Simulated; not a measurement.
System: chalcopyrite ZnSiP2. Method: r²SCAN (PAW).

Numerical settings: plane-wave cutoff 560 eV, 10×10×10 k mesh, Fermi–Dirac smearing 0.01 eV, scalar-relativistic PAW data made under PBE.

Cell (relaxed at this level):

ZnP2Si is taken in the tetragonal space group I-42d (No. 122), the chalcopyrite structure, Pearson symbol tI16. Cell: a = b = 5.377 Å, c = 10.468 Å, α = β = γ = 90.00°. Zn on 4a is surrounded by 4 P at 2.362 Å (tetrahedral). Si on 4b sees 4 P at 2.256 Å (tetrahedral). P on 8d is surrounded by 2 Si at 2.256 Å and 2 Zn at 2.362 Å (tetrahedral). (Neighbours: up to the widest gap in distance over summed covalent radii, below 1.35, at either atom; cation-cation and far metal-metal contacts left out.)
(The calculation used a cell of 8 atoms; values per cell refer to that cell.)

Estimate the bulk modulus B0, band gap and pressure derivative B′ of the bulk modulus that the calculation returns.


- bulk modulus B0 = 93.6 GPa
- band gap = 1.56 eV (direct)
- pressure derivative B′ of the bulk modulus = 4.4

Measured, for comparison: band gap 2.1 eV (temperature not stated, no zero-point or thermal correction, single crystal, optical, our sources range from 2.07 to 2.30; as tabulated in Martinez et al. (2015), arXiv:1506.05371). Computed (rounded) less measured: band gap -0.54 eV (-0.51 eV to -0.74 eV over the range).

Note: the bulk modulus comes from volumes at which shape and atoms were relaxed.

Static lattice: no zero-point or thermal effects.
